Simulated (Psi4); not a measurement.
# A workflow on Li2 (lithium dimer)

Wanted: a geometry optimisation (M06-2X/cc-pVTZ), then vibrational wavenumbers, then the energy (MP2/def2-TZVPP) of Li2 (lithium dimer). 

The calculation is run with Psi4 1.11.

**The experiment to reproduce.**

Huber and Herzberg, Constants of Diatomic Molecules quotes, for the gas: bond length 2.6729 Å; harmonic wavenumber 351.43 cm⁻¹.

The runs below are set against these values where they give the same quantity.

### Step 1. The molecule

The species is Li2 (2 atoms), meant as a singlet with charge 0. SMILES: `[Li][Li]`. The bond length is the measured one. The run starts from this shape.

Bond lengths: Li1–Li2 2.673 Å.

### Step 2. A structure relaxation at M06-2X/cc-pVTZ (density fitting) (run 1)

job.py reads:

```python
import psi4

psi4.set_memory('1600 MB')
psi4.set_num_threads(1)
psi4.core.set_output_file('li2.out', False)

m = psi4.geometry("""
0 1
Li     0.000000     0.000000     0.000000
Li     0.000000     0.000000     2.672900
units angstrom
""")

options = {'geom_maxiter': 60}
psi4.set_options(options)

result = psi4.optimize("m06-2x/cc-pVTZ")
print(f'total energy {result:.8f} hartree = {result * 27.211386:.5f} eV')
print(m.to_string(dtype='xyz', units='Angstrom'))
```

Command:

```
$ python job.py
```

li2.out:

```text
[...]
  Running in d2h symmetry.
[...]
  Nuclear repulsion =    1.781808109555165
[...]
  Multiplicity = 1
[...]
  Nalpha       = 3
  Nbeta        = 3
[...]
    Number of basis functions: 60
[...]
   @DF-RKS iter   1:   -14.98650668967380   -1.66111e-01   3.06897e-03 DIIS/ADIIS
[...]
   @DF-RKS iter   5:   -15.00039483379536   -8.44125e-12   7.27595e-09 DIIS
[...]
  @DF-RKS Final Energy:   -15.00039483379536
   => Energetics <=
    Nuclear Repulsion Energy =              1.7707034827437855
    One-Electron Energy =                 -23.1344711389946767
    Two-Electron Energy =                   8.1308142237764081
    DFT Exchange-Correlation Energy =      -1.7674414013208772
    Empirical Dispersion Energy =           0.0000000000000000
    VV10 Nonlocal Energy =                  0.0000000000000000
    Total Energy =                        -15.0003948337953616
[...]
 Multipole Moments:
 ------------------------------------------------------------------------------------
     Multipole            Electronic (a.u.)      Nuclear  (a.u.)        Total (a.u.)
 ------------------------------------------------------------------------------------
 L = 1.  Multiply by 2.5417464519 to convert [e a0] to [Debye]
 Dipole X            :          0.0000000            0.0000000            0.0000000
 Dipole Y            :          0.0000000            0.0000000            0.0000000
 Dipole Z            :          0.0000000            0.0000000            0.0000000
 Magnitude           :                                                    0.0000000
[...]
  -Total Gradient:
     Atom            X                  Y                   Z
    ------   -----------------  -----------------  -----------------
       1        0.000000000000     0.000000000000     0.000010630807
       2       -0.000000000000     0.000000000000    -0.000010630807
[...]
    Final optimized geometry and variables:
    Molecular point group: d2h
    Full point group: D_inf_h
    Geometry (in Angstrom), charge = 0, multiplicity = 1:
    LI           0.000000000000     0.000000000000    -1.344831289497
    LI           0.000000000000     0.000000000000     1.344831289497
[...]
```

Standard output:

```text
Some dependencies such as QCElemental have not yet finished migration to pydantic v2. If issues are encountered please downgrade pydantic or upgrade QCElemental as appropriate
Optimizer: Optimization complete!
total energy -15.00039483 hartree = -408.18153 eV
2
0 1 Li2
Li                    0.000000000000     0.000000000000    -1.344831289497
Li                    0.000000000000     0.000000000000     1.344831289497
```

Wall time 6 s (1 thread of Intel Xeon 6975P-C (Granite Rapids), shared host); peak memory 0.5 GiB.

The path in brief:

```csv
step,energy from the first frame kept (eV),largest force (eV/Å)
0,0.0000,0.0273
1,-0.0002,0.0108
2,-0.0002,0.0006
```

After the run. Bond lengths: Li1–Li2 2.690 Å.

### Step 3. Vibrational wavenumbers at M06-2X/cc-pVTZ (density fitting) (run 2)

calc.dat reads:

```
memory 1600 MB

molecule {
  0 1
  Li     0.00000000     0.00000000    -0.01583779
  Li     0.00000000     0.00000000     5.06688675
  units au
  symmetry c1
}

set {
  basis                      cc-pVTZ
  t                          400.0
  rotational_symmetry_number 2
}

E = freq('m06-2x')
```

Command:

```
$ psi4 -i calc.dat -o calc.out -n 1
```

calc.out:

```text
[...]
  Running in c1 symmetry.
[...]
  Nuclear repulsion =    1.770703867418320
[...]
  Multiplicity = 1
[...]
  Nalpha       = 3
  Nbeta        = 3
[...]
    Number of basis functions: 60
[...]
   @DF-RKS iter   1:   -14.98652843918397   -1.65891e-01   1.19821e-03 DIIS/ADIIS
[...]
   @DF-RKS iter   8:   -15.00039476976932   -1.47899e-11   2.80488e-09 DIIS
[...]
  @DF-RKS Final Energy:   -15.00039476976932
   => Energetics <=
    Nuclear Repulsion Energy =              1.7716343701000750
    One-Electron Energy =                 -23.1363746635034850
    Two-Electron Energy =                   8.1318215357489851
    DFT Exchange-Correlation Energy =      -1.7674760121148940
    Empirical Dispersion Energy =           0.0000000000000000
    VV10 Nonlocal Energy =                  0.0000000000000000
    Total Energy =                        -15.0003947697693203
[...]
 Multipole Moments:
 ------------------------------------------------------------------------------------
     Multipole            Electronic (a.u.)      Nuclear  (a.u.)        Total (a.u.)
 ------------------------------------------------------------------------------------
 L = 1.  Multiply by 2.5417464519 to convert [e a0] to [Debye]
 Dipole X            :          0.0000000            0.0000000            0.0000000
 Dipole Y            :         -0.0000000            0.0000000           -0.0000000
 Dipole Z            :          0.0000000            0.0000000            0.0000000
 Magnitude           :                                                    0.0000000
[...]
  -Total Gradient:
     Atom            X                  Y                   Z
    ------   -----------------  -----------------  -----------------
       1       -0.000000000000     0.000000000000     0.000052458770
       2        0.000000000000     0.000000000000    -0.000052458770
[...]
  ==> Harmonic Vibrational Analysis <==
[...]
  Freq [cm^-1]                 342.7107
[...]
  IR activ [km/mol]             0.0000
[...]
  Total E_0, Enthalpy at 0 [K]                                                          -14.99961408 [Eh]
[...]
  Total H, Enthalpy at  400.00 [K]                                                      -14.99453809 [Eh]
[...]
  Total G, Gibbs energy at  400.00 [K]                                                  -15.02616970 [Eh]
[...]
```

Standard output:

```text
Warning: used thermodynamics relations inappropriate for low-frequency modes: ['342.7107']
```

Wall time 14 s (1 thread of Intel Xeon 6975P-C (Granite Rapids), shared host); peak memory 0.48 GiB.

### Step 4. A single-point energy at MP2/def2-TZVPP (density fitting, density fitting for correlation) (run 3)

calc.inp reads:

```
memory 1600 MB

molecule {
  0 1
  Li
  Li 1 2.689662
  units angstrom
}

set {
  num_frozen_docc 0
}

result, w = energy('mp2/def2-TZVPP', return_wfn=True)
print_variables()
```

Command:

```
$ psi4 -i calc.inp -o calc.out -n 1
```

calc.out:

```text
[...]
  Running in d2h symmetry.
[...]
  Nuclear repulsion =    1.770703863916730
[...]
  Multiplicity = 1
[...]
  Nalpha       = 3
  Nbeta        = 3
[...]
    Number of basis functions: 38
[...]
   @DF-RHF iter   1:   -14.86869744111840   -2.48547e-01   2.63085e-03 ADIIS/DIIS
[...]
   @DF-RHF iter   8:   -14.87102576891665   -3.80140e-13   1.07117e-09 DIIS
[...]
    Orbital Energies [Eh]
    ---------------------
    Doubly Occupied:
       1Ag    -2.454352     1B1u   -2.454048     2Ag    -0.181625
    Virtual:
       2B1u    0.013293     1B3u    0.061148     1B2u    0.061148
       3Ag     0.072676     1B3g    0.128790     1B2g    0.128790
       3B1u    0.145414     4Ag     0.153914     4B1u    0.251836
       1B1g    0.364090     5Ag     0.364090     2B2u    0.379065
       2B3u    0.379065     6Ag     0.438425     5B1u    0.443971
       1Au     0.443971     6B1u    0.474653     2B3g    0.566075
       2B2g    0.566075     3B3g    0.683109     3B2g    0.683109
       3B3u    0.684374     3B2u    0.684374     7Ag     0.794014
[...]
  @DF-RHF Final Energy:   -14.87102576891665
   => Energetics <=
    Nuclear Repulsion Energy =              1.7707038639167298
    One-Electron Energy =                 -23.1034091730194291
    Two-Electron Energy =                   6.4616795401860490
    Total Energy =                        -14.8710257689166507
[...]
 Multipole Moments:
 ------------------------------------------------------------------------------------
     Multipole            Electronic (a.u.)      Nuclear  (a.u.)        Total (a.u.)
 ------------------------------------------------------------------------------------
 L = 1.  Multiply by 2.5417464519 to convert [e a0] to [Debye]
 Dipole X            :          0.0000000            0.0000000            0.0000000
 Dipole Y            :          0.0000000            0.0000000            0.0000000
 Dipole Z            :          0.0000000            0.0000000            0.0000000
 Magnitude           :                                                    0.0000000
[...]
```

Run time: 1.2 s. Hardware: 1 thread of Intel Xeon 6975P-C (Granite Rapids), shared host; peak memory 0.19 GiB.

### Step 5. Outcome

```
                                                                     quantity             value
                               run 1, M06-2X/cc-pVTZ: total energy at the end      -15.00039 Eh
                                         run 1, M06-2X/cc-pVTZ: dipole moment            0.00 D
                                           run 1, M06-2X/cc-pVTZ: HOMO energy          -4.28 eV
                                           run 1, M06-2X/cc-pVTZ: LUMO energy          -0.90 eV
                                         run 1, M06-2X/cc-pVTZ: HOMO–LUMO gap           3.38 eV
                                           run 1, M06-2X/cc-pVTZ: bond length           2.690 Å
                                   run 2, M06-2X/cc-pVTZ: harmonic wavenumber          343 cm⁻¹
                                     run 2, M06-2X/cc-pVTZ: zero-point energy        2.0 kJ/mol
run 2, M06-2X/cc-pVTZ: ideal-gas entropy at 400 K (symmetry number 2 as used)  49.6 cal/(mol K)
                                          run 3, MP2/def2-TZVPP: total energy      -14.95190 Eh
                   run 3, MP2/def2-TZVPP: HOMO energy (Hartree–Fock orbitals)          -4.94 eV
                   run 3, MP2/def2-TZVPP: LUMO energy (Hartree–Fock orbitals)           0.36 eV
                 run 3, MP2/def2-TZVPP: HOMO–LUMO gap (Hartree–Fock orbitals)           5.30 eV
                                    run 3, MP2/def2-TZVPP: correlation energy         -80.9 mEh
```

**Reading.** The optimisation (run 1, M06-2X/cc-pVTZ) took 3 steps and changed the energy by -0.000 eV. The one mode (run 2, M06-2X/cc-pVTZ) is real, so the shape is a minimum at this level. At M06-2X/cc-pVTZ: Experiment gives 351 cm⁻¹ for the harmonic wavenumber (Huber and Herzberg, Constants of Diatomic Molecules), so the computed value is 9 cm⁻¹ (2.5 %) too low.
